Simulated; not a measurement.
According to plane-wave PAW PBEsol, Cu in the fcc (Cu type) structure (Fm-3m) relaxes to a = 3.563 Å. Cu has 12 nearest neighbours from 2.52 Å (cuboctahedral).

Electronic character: metallic (no gap).

The bulk modulus is 168 GPa. The relaxed-ion elastic constants in GPa are C11 = 210, C12 = 147, C44 = 93.8. The elastic constants imply a Debye temperature near 379 K.

Measured, for comparison: a (Å) 3.595 [static lattice; 0 K; as given in Gábor I. Csonka, John P. Perdew, Adrienn Ruzsinszky et al., Physical Review B (2009), arXiv:0903.4037] against 3.563; B₀ (GPa) 144 [static lattice; 0 K; as given in Daniel Mejia-Rodriguez, S. B. Trickey, Physical review. B. (2018), arXiv:1807.09216] against 168; C11 (GPa) 176 [0 K or low temperature; 0 K; as given in Cristiano Malica, Andrea Dal Corso, Journal of Physics Condensed Matter (2021), arXiv:2109.00459] against 210. The calculation is for a static lattice.

Symmetry was held in the PBEsol relaxation. The run is not spin-polarised. As this level gives no gap, shear constants depend on the k-mesh and smearing (Fermi–Dirac, 0.1 eV here).

Potentials: the earlier of the program's two PAW sets. The files were generated under PBE; for other functionals the program regenerates the frozen cores, and for LDA and PBEsol the local potential too.
